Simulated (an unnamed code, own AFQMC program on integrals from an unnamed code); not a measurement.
# H₂O− (doublet): AFQMC on the coupled-cluster ladder at angle H2–O1–H3 = 68.9°, aug-cc-pVDZ, part 2 of 2

unnamed code, Gaussian basis, and an in-house AFQMC program on its integrals; all values are calculated; aug-cc-pVDZ, frozen cores. Earlier steps stand in the parts before.

### 9 CCSDT(Q) on UHF

Input file in.yaml:

```yaml
crystal:
  periodic: [false, false, false]
  atoms:
    - {symbol: O, position_ang: [0.000000, -0.090177, 0.000000]}
    - {symbol: H, position_ang: [0.000000, 0.715708, 0.552835]}
    - {symbol: H, position_ang: [0.000000, 0.715708, -0.552835]}
basis:
  gaussian: {orbitals: aug-cc-pVDZ}
total_charge: -1
magnetization: {spin_polarized: true, initial_magnetization: 1}
correlation: {method: ccsdt_q, electrons: outside_noble_gas}
```

The run is started by

```console
$ dft run in.yaml --threads 1 --pin off --events-out ev --progress --plain --max-ram 1382MiB
```

The log of the run, cut to the lines that bear on the results:

```text
Functional definition: HF
  name "HF"
  cite "Fock, Z. Phys. 61, 126 (1930) doi:10.1007/BF01340294"
  parent pbe
[...]
661 factors; integrals over basis functions are off by at most 1.9e-7 eV
[...]
a density is far from that of the atoms, so the factors are made again for it
679 factors; integrals over basis functions are off by at most 8.9e-8 eV
[...]
mean field -2067.25990989 eV, -75.9704004495 hartree, gradient 1.4e-6 eV, S^2 0.750534; 8 other end points of the search recorded, 0 dependent functions left out
determinant -2067.25990989 eV, -75.9704004495 hartree, with singles and doubles -2073.75855829 eV, -76.2092213731 hartree
determinant -2066.42086759 eV, -75.9395662136 hartree, with singles and doubles -2072.79653071 eV, -76.1738675115 hartree
1 core orbitals not correlated: weight in the atoms' cores, before any rotation towards them, 1.000 or more for the frozen orbitals, at most 0.000 for the correlated occupied ones
reference -2067.25990989 eV, -75.9704004495 hartree; 5, 4 occupied and 35, 36 virtual orbitals, 679 factors
second order -6.32835442 eV of doubles, -0.00000000 eV of singles
cycle   1  -6.31426541 eV  change    1.4e-2 eV  update   7.4e-2
[...]
cycle  14  -6.69853872 eV  change    7.9e-7 eV  update   5.3e-7
perturbative correction -0.01705585 eV, -0.0006267910 hartree
Total energy: -2073.97550447 eV, -76.2171939980 hartree
```

Wall time 44 s (1 thread of Arm Neoverse N1, shared host); peak memory 0.38 GiB.

From the report: ⟨S²⟩ of the determinant 0.751 (pure doublet: 0.75); correlation -6.7156 eV; T1 0.020; largest double amplitude 0.04.

### 10 Phaseless AFQMC, CISD trial on UHF

It reads the integrals that the CCSD(T) run on this determinant wrote.

The run is started by

```console
$ afqmc ham --method phaseless --trial cisd --walkers 60 --populations 1 --least-time 40 --time-step 0.005 --steps-per-block 50 --equilibration-blocks 28 --max-blocks 300 --target-error 0.00036 --factor-cut 1e-05 --start spin_pure --seed 7767 --release-times 0.24,0.51,0.99,1.62,2.4 --release-step 0.03 --release-every 4 --taylor-order 6
```

The log of the run:

```text
orbitals 40  electrons 5 4  factors 312 of 385
reference energy -75.97040029 Eh
CCSD correlation -0.23916365 Eh in 10 cycles, weight of the determinant in the CISD state 0.9252
energy of the start -76.209561 Eh
 block  time / (1/Eh)  mean weight  energy / Eh
     1     0.250  1.0030  -76.209534
     2     0.500  1.0003  -76.213519
     3     0.750  1.0004  -76.214630
     4     1.000  0.9984  -76.214434
     5     1.250  1.0019  -76.217707
     6     1.500  0.9989  -76.218449
     7     1.750  1.0004  -76.214413
     8     2.000  0.9998  -76.212423
     9     2.250  0.9991  -76.212648
    10     2.500  0.9997  -76.216952
    17     4.250  0.9973  -76.213528
    25     6.250  0.9998  -76.210996
    33     8.250  1.0018  -76.213563
    41    10.250  0.9999  -76.222005
    49    12.250  1.0003  -76.210679
    57    14.250  1.0040  -76.217156
    65    16.250  0.9989  -76.214735
    73    18.250  0.9999  -76.214470
    81    20.250  0.9999  -76.217301
    89    22.250  0.9972  -76.216263
    97    24.250  1.0033  -76.214034
   105    26.250  1.0010  -76.214941
   113    28.250  0.9997  -76.217846
   121    30.250  1.0002  -76.228683
   129    32.250  0.9975  -76.211593
   137    34.250  1.0019  -76.215143
   145    36.250  1.0004  -76.213751
   153    38.250  1.0005  -76.218570
   161    40.250  0.9984  -76.219165
   169    42.250  1.0013  -76.217100
   177    44.250  0.9995  -76.218059
   185    46.250  0.9983  -76.215790
   193    48.250  0.9996  -76.210782
   201    50.250  1.0022  -76.215997
   209    52.250  0.9992  -76.211582
   217    54.250  1.0004  -76.214189
   225    56.250  1.0006  -76.214158
   233    58.250  0.9993  -76.219955
   241    60.250  1.0029  -76.212897
   249    62.250  0.9959  -76.229694
   257    64.250  0.9998  -76.217728
   265    66.250  0.9997  -76.216101
   273    68.250  1.0014  -76.213410
   281    70.250  0.9985  -76.215661
   289    72.250  1.0001  -76.224352
   297    74.250  0.9966  -76.211766
   305    76.250  0.9967  -76.215175
   313    78.250  1.0005  -76.219053
   321    80.250  0.9992  -76.213286
blocks merged  error / Eh  count
     1  0.000352  300
     2  0.000430  150
     4  0.000473  75
     8  0.000511  37
    16  0.000522  18
    32  0.000501  9
released: time / (1/Eh)  energy / Eh  error  mean overlap
  0.24  -76.216785  0.000661  1.0065
  0.51  -76.216736  0.000440  1.0105
  0.99  -76.217095  0.000385  0.9929
  1.62  -76.217340  0.000384  0.9646
  2.40  -76.216926  0.000504  0.9756
energy -76.216961 +/- 0.000522 Eh
```

Energy -2073.9692 ± 0.0142 eV. Caveats: constraint bias not in the error.

### 11 Phaseless AFQMC, single-determinant trial on UHF

It reads the integrals that the CCSD(T) run on this determinant wrote.

The run is started by

```console
$ afqmc ham --method phaseless --trial hf --walkers 120 --populations 1 --least-time 40 --time-step 0.005 --steps-per-block 20 --equilibration-blocks 112 --max-blocks 600 --target-error 0.00108 --factor-cut 1e-05 --start spin_pure --seed 7428 --taylor-order 6
```

The log of the run:

```text
orbitals 40  electrons 5 4  factors 312 of 385
reference energy -75.97040029 Eh
CCSD correlation -0.23916365 Eh in 10 cycles, weight of the determinant in the CISD state 0.9252
energy of the start -75.970407 Eh
 block  time / (1/Eh)  mean weight  energy / Eh
     1     0.100  1.0024  -76.044112
     2     0.200  0.9994  -76.081201
     3     0.300  1.0022  -76.114169
     4     0.400  1.0030  -76.126423
     5     0.500  1.0035  -76.141796
     6     0.600  1.0013  -76.145980
     7     0.700  1.0029  -76.177855
     8     0.800  1.0023  -76.189952
     9     0.900  0.9997  -76.181875
    10     1.000  0.9986  -76.169347
    18     1.800  1.0009  -76.213449
    35     3.500  1.0006  -76.252262
    52     5.200  0.9975  -76.214244
    69     6.900  1.0018  -76.248675
    86     8.600  1.0003  -76.250779
   103    10.300  1.0021  -76.227429
   120    12.000  0.9992  -76.236966
   137    13.700  1.0009  -76.204183
   154    15.400  1.0013  -76.221913
   171    17.100  1.0028  -76.253176
   188    18.800  1.0005  -76.262184
   205    20.500  1.0034  -76.234462
   222    22.200  1.0012  -76.202599
   239    23.900  0.9992  -76.202828
   256    25.600  0.9994  -76.201734
   273    27.300  0.9997  -76.224356
   290    29.000  0.9992  -76.207973
   307    30.700  1.0005  -76.246496
   324    32.400  0.9999  -76.173155
   341    34.100  0.9988  -76.216719
   358    35.800  0.9982  -76.221442
   375    37.500  0.9976  -76.226245
   392    39.200  0.9999  -76.224624
   409    40.900  1.0013  -76.207475
   426    42.600  0.9979  -76.201577
   443    44.300  0.9993  -76.192974
   460    46.000  1.0009  -76.256858
   477    47.700  0.9996  -76.231466
   494    49.400  1.0013  -76.252953
   511    51.100  1.0006  -76.217557
   528    52.800  1.0007  -76.244517
   545    54.500  1.0010  -76.203199
   562    56.200  1.0035  -76.228178
   579    57.900  1.0011  -76.257090
   596    59.600  0.9991  -76.162746
   613    61.300  1.0002  -76.218203
   630    63.000  0.9987  -76.229845
   647    64.700  1.0006  -76.193274
   664    66.400  0.9980  -76.231241
   681    68.100  0.9990  -76.181493
   698    69.800  0.9995  -76.226654
blocks merged  error / Eh  count
     1  0.000923  600
     2  0.001185  300
     4  0.001446  150
     8  0.001646  75
    16  0.001862  37
    32  0.001777  18
    64  0.002390  9
energy -76.218887 +/- 0.001862 Eh
```

Energy -2074.0216 ± 0.0507 eV. Caveats: constraint bias not in the error; error above the target.

### 12 Free-projection AFQMC, CISD trial on UHF

It reads the integrals that the CCSD(T) run on this determinant wrote.

The run is started by

```console
$ afqmc ham --method free --trial cisd --walkers 60 --time-step 0.03 --max-blocks 80 --target-error 0.00036 --factor-cut 1e-05 --seed 3850 --times 0,0.3,0.6,1.2,1.8,2.4,3.6,4.8,6 --taylor-order 8
```

The log of the run:

```text
orbitals 40  electrons 5 4  factors 312 of 385
reference energy -75.97040029 Eh
CCSD correlation -0.23916365 Eh in 10 cycles, weight of the determinant in the CISD state 0.9252
repeat  energy at the last time / Eh  error
    10  -76.217873  0.003102
    20  -76.216796  0.001514
    30  -76.216992  0.001197
    40  -76.216672  0.000920
    50  -76.216343  0.000802
    60  -76.216193  0.000726
    70  -76.216159  0.000666
    80  -76.216405  0.000640
time / (1/Eh)  energy / Eh  error  mean overlap
  0.00  -76.209253  0.000184  1.0794
  0.30  -76.214523  0.000215  1.0787
  0.60  -76.215692  0.000233  1.0797
  1.20  -76.216973  0.000285  1.0723
  1.80  -76.217395  0.000374  1.0622
  2.40  -76.217351  0.000490  1.0684
  3.60  -76.216360  0.000532  1.0978
  4.80  -76.217610  0.000841  1.0754
  6.00  -76.216405  0.000640  1.0953
energy -76.216405 +/- 0.000640 Eh
```

Energy -2073.9540 ± 0.0174 eV. Caveats: remainder of the start not in the error; error above the target.

### 13 All levels side by side

On the UHF determinant, counted from CCSDT(Q) (a yardstick, not exact):

| level | energy (eV) | from CCSDT(Q) (kJ/mol) | statistical error (kJ/mol) |
| --- | --- | --- | --- |
| HF | -2067.2599 | +648.0 |  |
| MP2 | -2073.5882 | +37.4 |  |
| CCSD | -2073.7679 | +20.0 |  |
| CCSD(T) | -2073.9506 | +2.4 |  |
| CCSDT(Q) | -2073.9755 | 0.0 |  |
| Phaseless AFQMC, CISD trial, step 0.005, 60 walkers | -2073.9692 | +0.6 | 1.4 |
| Phaseless AFQMC, single-determinant trial, step 0.005, 120 walkers | -2074.0216 | -4.4 | 4.9 |
| Free-projection AFQMC, CISD trial, step 0.03, 60 walkers | -2073.9540 | +2.1 | 1.7 |

The functionals' totals stand on their own zeros and serve differences with other points: PBE -2076.489 eV; r2SCAN -2077.537 eV; PBE0 -2076.414 eV; B3LYP -2078.750 eV; wB97M-V -2077.649 eV; B2PLYP -2076.857 eV.

### 14 Summary of results

What follows sums up all 2 parts.

```
                                                      quantity              value
                                  CCSD(T) on UHF from CCSDT(Q)        +2.4 kJ/mol
              Phaseless AFQMC, CISD trial on UHF from CCSDT(Q)  +0.6 ± 1.4 kJ/mol
Phaseless AFQMC, single-determinant trial on UHF from CCSDT(Q)  -4.4 ± 4.9 kJ/mol
        Free-projection AFQMC, CISD trial on UHF from CCSDT(Q)  +2.1 ± 1.7 kJ/mol
```

In words: On UHF the phaseless walk with the CISD trial lies +0.6 kJ/mol from CCSDT(Q), within three error bars. Free projection has no constraint; at the last time it gives +2.1 ± 1.7 kJ/mol, and from a start that isn't spin pure other spins can mix in. Error bars are statistical and leave out the constraint, the time step and what remains of the start.

The anion's highest level is positive in at least one run, so there the basis alone may hold the extra electron.
